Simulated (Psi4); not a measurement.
# BHLYP/6-31G(d) (spherical functions) run of C4H8 (cis-2-butene)

What is the vertical ionisation energy of C4H8 (cis-2-butene) at BHLYP/6-31G* (spherical functions)? 

Program for the calculation: Psi4 1.11.

1 further run of the same task is left out (set aside as unsound or not needed). Runs told in other sessions of the task aren't counted.

**Measured values to compare with.**

From NIST CCCBDB, for the gas: dipole moment 0.26 D.

The results are compared with them further down.

## 1. Starting point

The species is C4H8 (12 atoms), meant as a singlet with charge 0. SMILES: `C/C=C\C`. Geometry: relaxed at PBE0-D4/def2-TZVP.

Bond lengths: C1–C2 1.491 Å, C2–C3 1.330 Å, C3–C4 1.491 Å, C1–H5 1.095 Å, C1–H6 1.095 Å, C1–H7 1.090 Å, C2–H8 1.088 Å, C3–H9 1.088 Å, C4–H10 1.095 Å, C4–H11 1.090 Å, C4–H12 1.095 Å. Some angles: C1–C2–C3 127.6°, C2–C3–C4 127.6°, C1–C2–H8 115.2°, C3–C2–H8 117.2°, C2–C1–H5 110.7°, C2–C1–H6 110.7°, C2–C1–H7 112.9°, C2–C3–H9 117.2°, C4–C3–H9 115.2°, C3–C4–H10 110.7°.

## 2. Energy and forces at BHLYP/6-31G(d) (spherical functions)

job.py

```python
import psi4

psi4.set_memory(2200000000)
psi4.set_num_threads(1)
psi4.set_output_file('psi4.out', False)

molecule = psi4.geometry("""
0 1
C     -1.021990     1.259800    -0.102080
C     -0.674530     0.097590     0.764880
C      0.275700    -0.810920     0.562050
C      1.227960    -0.891580    -0.582400
H     -2.064420     1.199680    -0.431230
H     -0.924520     2.199130     0.451770
H     -0.394570     1.329310    -0.990670
H     -1.277230    -0.006670     1.664540
H      0.382190    -1.593540     1.310170
H      1.119850    -1.844880    -1.109860
H      1.088360    -0.090460    -1.308280
H      2.263210    -0.847470    -0.228900
symmetry c1
""")

psi4.set_options({
    'puream': True,
    'e_convergence': 1e-09,
    'd_convergence': 1e-08,
    'scf_type': 'pk',
    'dft_radial_points': 99,
    'dft_spherical_points': 590,
})

E, wfn = psi4.gradient("bhhlyp/6-31G*", return_wfn=True)
psi4.oeprop(wfn, "LOWDIN_CHARGES", "DIPOLE", "WIBERG_LOWDIN_INDICES")
print('gradient / Eh bohr^-1')
print(E.np.round(6))
print(f'energy = {wfn.energy():.10f} Eh')
for k, v in sorted(psi4.core.scalar_variables().items()):
    print(f'{k:45s} {v:18.10f}')
```

Launch:

```
$ python job.py
```

psi4.out:

```text
[...]
  Running in c1 symmetry.
[...]
  Nuclear repulsion =  117.996749127981772
[...]
  Multiplicity = 1
[...]
  Nalpha       = 16
  Nbeta        = 16
[...]
    Number of basis functions: 72
[...]
   @RKS iter   1:  -156.90488127231316   -5.35864e-01   8.31222e-03 DIIS/ADIIS
[...]
   @RKS iter  11:  -157.11192801336685   -2.55795e-13   7.06890e-10 DIIS
[...]
    Orbital Energies [Eh]
    ---------------------
    Doubly Occupied:
       1A    -10.578155     2A    -10.577028     3A    -10.573006
       4A    -10.572987     5A     -0.906682     6A     -0.824227
       7A     -0.748652     8A     -0.602100     9A     -0.548486
      10A     -0.480078    11A     -0.477600    12A     -0.462547
      13A     -0.445266    14A     -0.422022    15A     -0.388129
      16A     -0.280998
[...]
  @RKS Final Energy:  -157.11192801336685
   => Energetics <=
    Nuclear Repulsion Energy =            117.9967491279817722
    One-Electron Energy =                -443.2250832048789562
    Two-Electron Energy =                 180.9303412708091230
    DFT Exchange-Correlation Energy =     -12.8139352072787940
    Empirical Dispersion Energy =           0.0000000000000000
    VV10 Nonlocal Energy =                  0.0000000000000000
    Total Energy =                       -157.1119280133668497
[...]
  -Total Gradient:
     Atom            X                  Y                   Z
    ------   -----------------  -----------------  -----------------
       1        0.002260805728    -0.005014336100     0.002718435689
       2       -0.001614019450     0.005552039281    -0.004185016954
       3        0.004560233606    -0.000302440797    -0.005489719869
       4       -0.004345946680     0.001298597852     0.004154944716
       5       -0.003237188830    -0.000284367384    -0.000718352750
       6        0.000174286431     0.002709266442     0.001928008704
       7        0.002333974106     0.000010702180    -0.003014298955
       8       -0.002157185336    -0.000840638531     0.003747624485
       9        0.000028859168    -0.002957093682     0.003267951258
      10       -0.000369694144    -0.003052255537    -0.001336992468
      11       -0.000707549452     0.002924111340    -0.002393594325
      12        0.003073691873    -0.000043097966     0.001320086435
[...]
 Multipole Moments:
 ------------------------------------------------------------------------------------
     Multipole            Electronic (a.u.)      Nuclear  (a.u.)        Total (a.u.)
 ------------------------------------------------------------------------------------
 L = 1.  Multiply by 2.5417464519 to convert [e a0] to [Debye]
 Dipole X            :         -0.4489110            0.4644041            0.0154931
 Dipole Y            :         -0.8030967            0.8309975            0.0279008
 Dipole Z            :          1.4945945           -1.5469917           -0.0523972
 Magnitude           :                                                    0.0613512
[...]
```

On the terminal:

```text
gradient / Eh bohr^-1
[[ 2.261e-03 -5.014e-03  2.718e-03]
 [-1.614e-03  5.552e-03 -4.185e-03]
 [ 4.560e-03 -3.020e-04 -5.490e-03]
 [-4.346e-03  1.299e-03  4.155e-03]
 [-3.237e-03 -2.840e-04 -7.180e-04]
 [ 1.740e-04  2.709e-03  1.928e-03]
 [ 2.334e-03  1.100e-05 -3.014e-03]
 [-2.157e-03 -8.410e-04  3.748e-03]
 [ 2.900e-05 -2.957e-03  3.268e-03]
 [-3.700e-04 -3.052e-03 -1.337e-03]
 [-7.080e-04  2.924e-03 -2.394e-03]
 [ 3.074e-03 -4.300e-05  1.320e-03]]
energy = -157.1119280134 Eh
CURRENT ENERGY                                   -157.1119280134
CURRENT REFERENCE ENERGY                         -157.1119280134
DD SOLVATION ENERGY                                 0.0000000000
DFT FUNCTIONAL TOTAL ENERGY                      -157.1119280134
DFT TOTAL ENERGY                                 -157.1119280134
DFT VV10 ENERGY                                     0.0000000000
DFT XC ENERGY                                     -12.8139352073
GRID ELECTRONS ALPHA                               16.0000010674
GRID ELECTRONS BETA                                16.0000010674
GRID ELECTRONS TOTAL                               32.0000021348
NUCLEAR REPULSION ENERGY                          117.9967491280
ONE-ELECTRON ENERGY                              -443.2250832049
PCM POLARIZATION ENERGY                             0.0000000000
PE ENERGY                                           0.0000000000
SCF ITERATION ENERGY                             -157.1119280134
SCF ITERATIONS                                     11.0000000000
SCF TOTAL ENERGY                                 -157.1119280134
TWO-ELECTRON ENERGY                               180.9303412708
XC GRID RADIAL POINTS                              99.0000000000
XC GRID SPHERICAL POINTS                          590.0000000000
XC GRID TOTAL POINTS                           655363.0000000000
```

It took 14 s on 1 thread of Intel Xeon 6975P-C (Granite Rapids), shared host; peak memory 1.5 GiB.

## 3. The doublet cation at the same level

input.json

```json
{
  "schema_name": "qcschema_input",
  "schema_version": 1,
  "molecule": {
    "schema_name": "qcschema_molecule",
    "schema_version": 2,
    "symbols": ["C", "C", "C", "C", "H", "H", "H", "H", "H", "H", "H", "H"],
    "geometry": [-1.9312812, 2.38067697, -0.19290324, -1.27467696, 0.18441837, 1.44541372, 0.52099749, -1.53241671, 1.06212057, 2.32050809, -1.68484202, -1.10057649, -3.90118841, 2.26706664, -0.8149066, -1.7470896, 4.15575341, 0.85372157, -0.74562924, 2.51203183, -1.87209498, -2.4136149, -0.01260447, 3.14552472, 0.72223443, -3.01135417, 2.47586248, 2.1162098, -3.48631793, -2.09733144, 2.05670232, -0.17094463, -2.47229089, 4.27684706, -1.6014862, -0.43255831],
    "molecular_charge": 1,
    "molecular_multiplicity": 2,
    "fix_symmetry": "c1",
    "fix_com": true,
    "fix_orientation": true
  },
  "driver": "gradient",
  "model": {
    "method": "bhhlyp",
    "basis": "6-31G*"
  },
  "keywords": {
    "reference": "uks",
    "puream": true,
    "e_convergence": 1e-09,
    "d_convergence": 1e-08,
    "scf_type": "pk",
    "dft_radial_points": 99,
    "dft_spherical_points": 590,
    "maxiter": 100,
    "scf_properties": ["WIBERG_LOWDIN_INDICES", "QUADRUPOLE", "MULLIKEN_CHARGES"]
  }
}
```

Launch:

```
$ psi4 --qcschema input.json -n 1 --memory 2200MB
```

stdout (excerpt; [...] marks lines left out):

```text
[...]
  Running in c1 symmetry.
[...]
  Nuclear repulsion =  117.996749242944063
[...]
  Multiplicity = 2
[...]
  Nalpha       = 16
  Nbeta        = 15
[...]
    Number of basis functions: 72
[...]
   @UKS iter   1:  -156.68247160309883   -3.13454e-01   6.03810e-03 ADIIS/DIIS
[...]
   @UKS iter  12:  -156.78807272520004   -1.22213e-12   4.30033e-09 DIIS
[...]
   @S^2 Observed:                7.525400732E-01
[...]
  @UKS Final Energy:  -156.78807272520004
   => Energetics <=
    Nuclear Repulsion Energy =            117.9967492429440625
    One-Electron Energy =                -435.1960371030854731
    Two-Electron Energy =                 173.0560626025075237
    DFT Exchange-Correlation Energy =     -12.6448474675661640
    Empirical Dispersion Energy =           0.0000000000000000
    VV10 Nonlocal Energy =                  0.0000000000000000
    Total Energy =                       -156.7880727252000383
  UHF NO Occupations:
  HONO-2 :   14  A 1.9996890
  HONO-1 :   15  A 1.9996576
[...]
 Multipole Moments:
[...]
  -Total Gradient:
     Atom            X                  Y                   Z
    ------   -----------------  -----------------  -----------------
       1       -0.013524610749     0.010402536480     0.005558356711
       2        0.073661934316    -0.075820406598    -0.009569495653
       3       -0.077560284061     0.068816442040     0.022724170412
       4        0.011675724813    -0.013631918369     0.000241792684
       5        0.000327728441     0.000957210702    -0.005223076993
       6        0.002777116288     0.003104994745    -0.003329395697
       7        0.003179981556     0.000218262512    -0.004314371950
       8       -0.002156204283    -0.000321932670     0.003155114540
       9        0.000407711582    -0.002796952611     0.002596711687
      10       -0.000223854179     0.001441624324    -0.005127287878
      11       -0.000814980266     0.004026420012    -0.003499592472
      12        0.002249949034     0.003604109025    -0.003213668179
[...]
```

Run time: 23 s. Hardware: 1 thread of Intel Xeon 6975P-C (Granite Rapids), shared host; peak memory 1.5 GiB.

## 4. What came out

Level: BHLYP/6-31G* (spherical functions).

| quantity | value |
| --- | --- |
| singlet C4H8: total energy | -157.11193 Eh |
| singlet C4H8: dipole moment | 0.16 D |
| singlet C4H8: HOMO energy | -7.65 eV |
| singlet C4H8: LUMO energy | 2.49 eV |
| singlet C4H8: HOMO–LUMO gap | 10.14 eV |
| singlet C4H8: largest force on an atom | 0.367 eV/Å |
| doublet cation: total energy | -156.78807 Eh |
| doublet cation: HOMO energy (highest over α and β) | -15.81 eV |
| doublet cation: LUMO energy (lowest over α and β) | -10.00 eV |
| doublet cation: ⟨S²⟩ | 0.753 |
| doublet cation: largest force on an atom | 5.458 eV/Å |
| vertical ionisation energy (to the doublet cation) | 8.813 eV |

What this shows: The vertical ionisation energy comes to 8.81 eV (203 kcal/mol). The largest force (singlet C4H8) is 0.37 eV/Å: the shape isn't a stationary point for this species at this level. The negative HOMO energy of the first species, 7.65 eV, lies 1.17 eV below that difference. At BHLYP/6-31G*: The measured dipole moment is 0.26 D (NIST CCCBDB); the computed value is 0.10 D (40 %) too low. Mulliken charges (doublet cation) run from -0.58 on C1 to +0.28 on H8; they depend strongly on the basis.
